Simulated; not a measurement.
# Co: computed property card

Co:
```
CELL_PARAMETERS angstrom
      2.42823     0.00000     0.00000
     -1.21411     2.10290     0.00000
      0.00000     0.00000     3.91771
ATOMIC_POSITIONS crystal
  Co 0.66667 0.33333 0.25000
  Co 0.33333 0.66667 0.75000
```
The run started spin-polarised and ended ferromagnetic.

Space group P6_3/mmc (No. 194), hcp (Mg type); conventional cell a = 2.4282 Å, b = 2.4282 Å, c = 3.9177 Å, α = 90.00°, β = 90.00°, γ = 120.00°.

Method: DFT-LDA with PAW potentials. Geometry: relaxed at this level of theory. Other levels are named where they apply.

**Cell and energy**

```yaml
volume_per_atom: 10.00 Å³
density: 9.78 g/cm³
```

**Electronic structure**

```yaml
electronic_character: metallic (no gap)
Density of states at the Fermi level: 0.80 states/eV per atom (mean over ±0.08 eV)
```

**Magnetism**

```yaml
magnetic_order: ferromagnetic
net_moment: 1.51 μB per atom
```

Measured values beside these (the calculation is for a static lattice, so differences also hold thermal and zero-point effects unless the basis says static lattice):

| quantity | measured | LDA | basis and source |
|---|---|---|---|
| V (Å³/atom) | 10.96 | 10.00 | static lattice; 0 K; as given in K. Lejaeghere, V. Van Speybroeck, G. Van Oost et al., Critical reviews in solid state and materials sciences (2013), arXiv:1204.2733 |

Symmetry was held in the LDA relaxation. Magnetic state: ferromagnetic, chosen from 5 collinear starts compared on coarse meshes (ties went to the first, and starts can fall back to one state), not a proven ground state. Textbook magnetic order: ferromagnetic. Axis ratios of metals converge slowly with the k-mesh, so a and c are less sure than the volume.

Potentials: the earlier of the program's two PAW sets. The files were generated under PBE; for other functionals the program regenerates the frozen cores, and for LDA and PBEsol the local potential too.
